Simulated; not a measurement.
**H3O (doublet): correlated methods under varied settings at distance H1–H2 along a hydrogen transfer = 0.745 Å**

What do other methods and options give for H3O (doublet) at this geometry, and how long do they take?

Computed with an electronic-structure code, Gaussian basis. Level: the settings change from run to run.

8 further runs of the same task are left out: 6 that didn't finish, 2 set aside as unsound or not needed.

**1. What is computed**

The geometry derives from fragments relaxed apart (PBE0/def2-TZVP) and kept rigid, so it is no stationary point. A hydrogen atom is moved between rigid fragments.

4 atoms, charge 0, spin multiplicity 2.

Atoms are counted from 1 here; the program's logs count them from 0.

Bond lengths: H1–H2 0.745 Å, H2–O3 1.207 Å, O3–H4 0.973 Å. Angles: H1–H2–O3 180.0°, H2–O3–H4 105.0°.

**2. CASSCF(9,6)/def2-mTZVP**

in.yaml reads:

```yaml
crystal:
  periodic: [false, false, false]
  atoms:
    - {symbol: H, position_ang: [-1.797966, 0.049803, 0.000000]}
    - {symbol: H, position_ang: [-1.052966, 0.049803, 0.000000]}
    - {symbol: O, position_ang: [0.154034, 0.049803, 0.000000]}
    - {symbol: H, position_ang: [0.405893, -0.890147, 0.000000]}
basis:
  gaussian: {orbitals: def2-mTZVP}
magnetization: {spin_polarized: false, initial_magnetization: 1}
correlation: {active_space: {window: {electrons: 9, orbitals: 6}}}
```

Command:

```console
$ dft run in.yaml --threads 1 --pin off --events-out ev --progress --plain --max-ram 2393MiB
```

The program printed:

```text
Functional definition: HF
  name "HF"
  cite "Fock, Z. Phys. 61, 126 (1930) doi:10.1007/BF01340294"
  parent pbe
  exchange = exact_x
  correlation = 0
321 factors; integrals over basis functions are off by at most 1.2e-3 eV
mean field evaluation 1: about -2079.3886 eV, gradient 2.7e1 eV
mean field evaluation 2: about -2079.3899 eV, gradient 2.7e1 eV
mean field evaluation 4: about -2081.2267 eV, gradient 2.0e0 eV
mean field evaluation 8: about -2081.3370 eV, gradient 2.2e-1 eV
mean field evaluation 16: about -2080.3292 eV, gradient 3.3e-1 eV
mean field evaluation 32: about -2080.7257 eV, gradient 5.0e0 eV
mean field -2081.33792420 eV, -76.4877579327 hartree, gradient 6.5e-6 eV, S^2 0.750000; 6 other end points of the search recorded, 0 dependent functions left out
reference -2081.33792420 eV, -76.4877579327 hartree; 6, 5 occupied and 27, 28 virtual orbitals, 321 factors
state -2082.15375226 eV, -76.5177390611 hartree
Total energy: -2082.15375226 eV, -76.5177390611 hartree
```

Wall time 0.27 s (1 thread of AMD EPYC 9R45, shared host).

From the report: 90 determinants; active occupations 2.00, 2.00, 2.00, 1.97, 1.00, 0.03.

**3. BCCD on ROHF/def2-mTZVP**

in.yaml: that of step 2 with these lines changed.

```diff
@@ -10,2 +10,2 @@
 magnetization: {spin_polarized: false, initial_magnetization: 1}
-correlation: {active_space: {window: {electrons: 9, orbitals: 6}}}
+correlation: {method: bccd, electrons: outside_noble_gas}
```

Same command.

The program printed (excerpt; [...] marks lines left out):

```text
Functional definition: HF
  name "HF"
  cite "Fock, Z. Phys. 61, 126 (1930) doi:10.1007/BF01340294"
  parent pbe
[...]
321 factors; integrals over basis functions are off by at most 1.2e-3 eV
[...]
mean field -2081.33792420 eV, -76.4877579327 hartree, gradient 6.5e-6 eV, S^2 0.750000; 6 other end points of the search recorded, 0 dependent functions left out
[...]
determinant -2081.33792420 eV, -76.4877579327 hartree, with singles and doubles -2087.60212109 eV, -76.7179629224 hartree
determinant -2080.32978732 eV, -76.4507095857 hartree, with singles and doubles -2085.83598585 eV, -76.6530586496 hartree
1 core orbitals not correlated: weight in the atoms' cores, before any rotation towards them, 1.000 or more for the frozen orbitals, at most 0.000 for the correlated occupied ones
reference -2081.33792420 eV, -76.4877579327 hartree; 5, 4 occupied and 27, 28 virtual orbitals, 321 factors
second order -5.58438719 eV of doubles, -0.16346841 eV of singles
cycle   1  -6.24838091 eV  change   -1.3e-1 eV  update   2.1e-2
[...]
cycle  11  -6.25679776 eV  change    1.7e-6 eV  update   3.2e-6
Total energy: -2087.59472196 eV, -76.7176910096 hartree
```

It took 0.69 s on 1 thread of AMD EPYC 9R45, shared host.

From the report: correlation -6.2568 eV; largest double amplitude 0.04.

**4. CCSD(T) on UHF/aug-cc-pVDZ**

in.yaml: that of step 3 with these lines changed.

```diff
@@ -8,4 +8,5 @@
 basis:
-  gaussian: {orbitals: def2-mTZVP}
-magnetization: {spin_polarized: false, initial_magnetization: 1}
-correlation: {method: bccd, electrons: outside_noble_gas}
+  gaussian: {orbitals: aug-cc-pVDZ}
+magnetization: {spin_polarized: true, initial_magnetization: 1}
+correlation: {method: ccsd_t, electrons: valence}
+scf: {omitted_lower_state_checks: [cluster_reference]}
```

Same command.

The program printed (excerpt; [...] marks lines left out):

```text
Functional definition: HF
  name "HF"
  cite "Fock, Z. Phys. 61, 126 (1930) doi:10.1007/BF01340294"
  parent pbe
[...]
468 factors; integrals over basis functions are off by at most 1.1e-3 eV
[...]
mean field -2081.31537999 eV, -76.4869294483 hartree, gradient 4.9e-6 eV, S^2 0.780386; 4 other end points of the search recorded, 0 dependent functions left out
1 core orbitals not correlated: weight in the atoms' cores, before any rotation towards them, 1.000 or more for the frozen orbitals, at most 0.000 for the correlated occupied ones
reference -2081.31537999 eV, -76.4869294483 hartree; 5, 4 occupied and 44, 45 virtual orbitals, 468 factors
second order -5.86703138 eV of doubles, -0.00000000 eV of singles
cycle   1  -6.14947390 eV  change   -2.8e-1 eV  update   6.8e-2
[...]
cycle  12  -6.44796870 eV  change   -1.7e-6 eV  update   6.1e-6
perturbative correction -0.15623826 eV, -0.0057416500 hartree
Total energy: -2087.91958694 eV, -76.7296295775 hartree
Checks for a lower state left out: cluster_reference
```

Run time: 0.78 s. Hardware: 1 thread of AMD EPYC 9R45, shared host.

From the report: ⟨S²⟩ of the determinant 0.780 (pure doublet: 0.75); correlation -6.6042 eV; T1 0.027; largest double amplitude 0.03.

**5. HF/STO-3G**

in.yaml reads:

```yaml
crystal:
  periodic: [false, false, false]
  atoms:
    - {symbol: H, position_ang: [-1.797966, 0.049803, 0.000000]}
    - {symbol: H, position_ang: [-1.052966, 0.049803, 0.000000]}
    - {symbol: O, position_ang: [0.154034, 0.049803, 0.000000]}
    - {symbol: H, position_ang: [0.405893, -0.890147, 0.000000]}
basis:
  gaussian: {orbitals: STO-3G}
magnetization: {spin_polarized: false, initial_magnetization: 1}
hamiltonian: {xc: hf}
output: {forces: true, orbitals: {seedname: orbitals}}
```

Same command.

The program printed (excerpt; [...] marks lines left out):

```text
Functional definition: HF
  name "HF"
  cite "Fock, Z. Phys. 61, 126 (1930) doi:10.1007/BF01340294"
  parent pbe
[...]
104 factors; integrals over basis functions are off by at most 7.8e-6 eV
[...]
mean field -2052.42471787 eV, -75.4252171983 hartree, gradient 1.3e-5 eV, S^2 0.750000; 2 other end points of the search recorded, 0 dependent functions left out
[...]
reference -2052.42471787 eV, -75.4252171983 hartree; 6, 5 occupied and 2, 3 virtual orbitals, 104 factors
Total energy: -2052.42471787 eV, -75.4252171983 hartree
Atom 0 at    -1.797966     0.049803     0.000000 Å, force    -1.055197    -0.338883    -0.000000 eV/Å
Atom 1 at    -1.052966     0.049803     0.000000 Å, force    -4.088753     0.434396    -0.000000 eV/Å
Atom 2 at     0.154034     0.049803     0.000000 Å, force     4.740415     1.955181     0.000000 eV/Å
Atom 3 at     0.405893    -0.890147     0.000000 Å, force     0.403535    -2.050694    -0.000000 eV/Å
Dipole moment:     0.157818    -0.273700     0.000000 e Å
```

It took 0.06 s on 1 thread of AMD EPYC 9R45, shared host.

**6. BCCD on ROHF/6-31G**

in.yaml: that of step 5 with these lines changed.

```diff
@@ -8,5 +8,5 @@
 basis:
-  gaussian: {orbitals: STO-3G}
+  gaussian: {orbitals: 6-31G}
 magnetization: {spin_polarized: false, initial_magnetization: 1}
-hamiltonian: {xc: hf}
-output: {forces: true, orbitals: {seedname: orbitals}}
+correlation: {method: bccd, electrons: valence}
+output: {forces: true}
```

Same command.

The program printed (excerpt; [...] marks lines left out):

```text
Functional definition: HF
  name "HF"
  cite "Fock, Z. Phys. 61, 126 (1930) doi:10.1007/BF01340294"
  parent pbe
[...]
171 factors; integrals over basis functions are off by at most 1.0e-3 eV
[...]
mean field -2079.84123421 eV, -76.4327555901 hartree, gradient 2.5e-6 eV, S^2 0.750000; 6 other end points of the search recorded, 0 dependent functions left out
[...]
determinant -2079.84123421 eV, -76.4327555901 hartree, with singles and doubles -2083.77935503 eV, -76.5774788608 hartree
determinant -2078.86735296 eV, -76.3969661142 hartree, with singles and doubles -2082.19580113 eV, -76.5192843287 hartree
1 core orbitals not correlated: weight in the atoms' cores, before any rotation towards them, 1.000 or more for the frozen orbitals, at most 0.000 for the correlated occupied ones
reference -2079.84123421 eV, -76.4327555901 hartree; 5, 4 occupied and 9, 10 virtual orbitals, 171 factors
second order -3.36240046 eV of doubles, -0.11688725 eV of singles
cycle   1  -3.93599944 eV  change    2.1e-3 eV  update   9.8e-3
[...]
cycle  12  -3.93311179 eV  change   -1.3e-7 eV  update   2.7e-7
[...]
Total energy: -2083.77434600 eV, -76.5772947824 hartree
Atom 0 at    -1.797966     0.049803     0.000000 Å, force    -3.445103    -0.208020     0.000000 eV/Å
Atom 1 at    -1.052966     0.049803     0.000000 Å, force     1.356919     0.235068    -0.000000 eV/Å
Atom 2 at     0.154034     0.049803     0.000000 Å, force     1.973638     0.886145    -0.000000 eV/Å
Atom 3 at     0.405893    -0.890147     0.000000 Å, force     0.114546    -0.913193     0.000000 eV/Å
Dipole moment:    -0.071472    -0.403901    -0.000000 e Å
```

It took 0.36 s on 1 thread of AMD EPYC 9R45, shared host.

From the report: correlation -3.9331 eV; largest double amplitude 0.05.

**7. HF/cc-pVDZ**

in.yaml: that of step 6 with these lines changed.

```diff
@@ -8,5 +8,6 @@
 basis:
-  gaussian: {orbitals: 6-31G}
+  gaussian: {orbitals: cc-pVDZ}
 magnetization: {spin_polarized: false, initial_magnetization: 1}
-correlation: {method: bccd, electrons: valence}
-output: {forces: true}
+hamiltonian: {xc: hf}
+scf: {lower_state_search: off}
+output: {forces: true, orbitals: {seedname: orbitals}}
```

Same command.

The program printed (excerpt; [...] marks lines left out):

```text
Functional definition: HF
  name "HF"
  cite "Fock, Z. Phys. 61, 126 (1930) doi:10.1007/BF01340294"
  parent pbe
[...]
258 factors; integrals over basis functions are off by at most 1.4e-3 eV
[...]
mean field -2080.73198572 eV, -76.4654901044 hartree, gradient 3.5e-6 eV, S^2 0.750000; 0 other end points of the search recorded, 0 dependent functions left out
[...]
reference -2080.73198572 eV, -76.4654901044 hartree; 6, 5 occupied and 23, 24 virtual orbitals, 258 factors
Total energy: -2080.73198572 eV, -76.4654901044 hartree
Atom 0 at    -1.797966     0.049803     0.000000 Å, force    -2.587900    -0.311375     0.000000 eV/Å
Atom 1 at    -1.052966     0.049803     0.000000 Å, force    -0.690413     0.240604    -0.000000 eV/Å
Atom 2 at     0.154034     0.049803     0.000000 Å, force     3.823056    -0.702023    -0.000000 eV/Å
Atom 3 at     0.405893    -0.890147     0.000000 Å, force    -0.544742     0.772794     0.000000 eV/Å
Dipole moment:     0.078629    -0.347520     0.000000 e Å
Checks for a lower state left out: stability, starts, cluster_reference, orbital_swaps, neighbouring_geometries, increment
```

Run time: 0.09 s. Hardware: 1 thread of AMD EPYC 9R45, shared host.

**8. CISDT/STO-3G**

in.yaml: that of step 7 with these lines changed.

```diff
@@ -8,6 +8,6 @@
 basis:
-  gaussian: {orbitals: cc-pVDZ}
+  gaussian: {orbitals: STO-3G, fitting: {mean_field: def2-universal-jkfit}, point_charges: [{charge: 0.50, position_ang: [2.933, -0.347, 0.980]}]}
 magnetization: {spin_polarized: false, initial_magnetization: 1}
-hamiltonian: {xc: hf}
+hamiltonian: {pseudopotentials: {relativity: scalar}}
+correlation: {active_space: {ras: {orbitals: [4, 1, 2], electrons: 9, max_holes: 3, max_particles: 3}, fixed_orbitals: true}}
 scf: {lower_state_search: off}
-output: {forces: true, orbitals: {seedname: orbitals}}
```

The command is unchanged.

The program printed:

```text
Functional definition: HF
  name "HF"
  cite "Fock, Z. Phys. 61, 126 (1930) doi:10.1007/BF01340294"
  parent pbe
  exchange = exact_x
  correlation = 0
these checks for a lower state are left out or cut short: stability, starts, cluster_reference, orbital_swaps, neighbouring_geometries, increment
131 factors; integrals over basis functions are off by at most 5.1e-3 eV
mean field evaluation 1: about -2051.8802 eV, gradient 1.5e1 eV
mean field evaluation 2: about -2053.1057 eV, gradient 6.2e0 eV
mean field evaluation 4: about -2053.4041 eV, gradient 7.2e-1 eV
mean field -2053.41060818 eV, -75.4614479989 hartree, gradient 1.9e-6 eV, S^2 0.750000; 0 other end points of the search recorded, 0 dependent functions left out
reference -2053.41060818 eV, -75.4614479989 hartree; 6, 5 occupied and 2, 3 virtual orbitals, 131 factors
state -2054.93634676 eV, -75.5175178574 hartree
Total energy: -2054.93634676 eV, -75.5175178574 hartree
Relativity: scalar
Checks for a lower state left out: stability, starts, cluster_reference, orbital_swaps, neighbouring_geometries, increment
```

It took 0.09 s on 1 thread of AMD EPYC 9R45, shared host.

From the report: 531 determinants.

**9. CCSDT(Q)/B on UHF/6-31G***

in.yaml reads:

```yaml
crystal:
  periodic: [false, false, false]
  atoms:
    - {symbol: H, position_ang: [-1.797966, 0.049803, 0.000000]}
    - {symbol: H, position_ang: [-1.052966, 0.049803, 0.000000]}
    - {symbol: O, position_ang: [0.154034, 0.049803, 0.000000]}
    - {symbol: H, position_ang: [0.405893, -0.890147, 0.000000]}
basis:
  gaussian: {orbitals: "6-31G*"}
magnetization: {spin_polarized: true, initial_magnetization: 1}
correlation: {method: ccsdt_q_b, electrons: all}
output: {forces: true}
```

The command is unchanged.

The program printed (excerpt; [...] marks lines left out):

```text
Functional definition: HF
  name "HF"
  cite "Fock, Z. Phys. 61, 126 (1930) doi:10.1007/BF01340294"
  parent pbe
[...]
348 factors; integrals over basis functions are off by at most 9.5e-8 eV
[...]
mean field -2080.59531748 eV, -76.4604676393 hartree, gradient 4.9e-6 eV, S^2 0.778147; 6 other end points of the search recorded, 0 dependent functions left out
determinant -2080.59531748 eV, -76.4604676393 hartree, with singles and doubles -2085.98401897 eV, -76.6584987666 hartree
determinant -2079.42730237 eV, -76.4175438755 hartree, with singles and doubles -2084.33592034 eV, -76.5979322589 hartree
reference -2080.59531748 eV, -76.4604676393 hartree; 6, 5 occupied and 15, 16 virtual orbitals, 348 factors
second order -4.85407450 eV of doubles, -0.00000000 eV of singles
cycle   1  -5.13626383 eV  change   -2.8e-1 eV  update   5.9e-2
[...]
cycle  16  -5.46329567 eV  change    5.5e-7 eV  update   2.4e-7
perturbative correction -0.01249690 eV, -0.0004592528 hartree
[...]
Total energy: -2086.07111006 eV, -76.6616993048 hartree
Atom 0 at    -1.797966     0.049803     0.000000 Å, force    -3.643824    -0.165695    -0.000000 eV/Å
Atom 1 at    -1.052966     0.049803     0.000000 Å, force     2.118723    -0.020650     0.000000 eV/Å
Atom 2 at     0.154034     0.049803     0.000000 Å, force     1.752734     0.719969    -0.000000 eV/Å
Atom 3 at     0.405893    -0.890147     0.000000 Å, force    -0.227633    -0.533623    -0.000000 eV/Å
Dipole moment:    -0.072132    -0.351419     0.000000 e Å
```

Run time: 17 s. Hardware: 1 thread of AMD EPYC 9R45, shared host; peak memory 0.37 GiB.

From the report: ⟨S²⟩ of the determinant 0.778 (pure doublet: 0.75); correlation -5.4758 eV; T1 0.021; largest double amplitude 0.05.

**10. The runs in one table**

Where basis and cores are those of an earlier FCI/6-31G run (-2083.8357 eV), and the state is the same kind, the miss against it is given.

```csv
level,correlated,functions,energy (eV),from FCI (meV),time
"CASSCF(9,6)/def2-mTZVP",,33,-2082.1538,,0.27 s
BCCD on ROHF/def2-mTZVP,outside noble gas,33,-2087.5947,,0.69 s
CCSD(T) on UHF/aug-cc-pVDZ,valence,50,-2087.9196,,0.78 s
HF/STO-3G,,8,-2052.4247,,0.06 s
BCCD on ROHF/6-31G,valence,15,-2083.7743,61.3,0.36 s
HF/cc-pVDZ,,29,-2080.7320,,0.09 s
"CISDT/STO-3G (beside a point charge, relativity set)",valence,8,-2054.9363,,0.09 s
CCSDT(Q)/B on UHF/6-31G*,all,21,-2086.0711,,17 s
```

**11. What came out**

| quantity | value |
| --- | --- |
| runs | 8 |
| quickest | HF/STO-3G, 0.06 s |
| slowest | CCSDT(Q)/B on UHF/6-31G*, 17 s |

**Reading.** Total energies in different bases, with other cores or another treatment of relativity can't be set against each other. CCSDT(Q)/B on UHF/6-31G* took 284 times as long as HF/STO-3G; the jobs differ in more than the method.
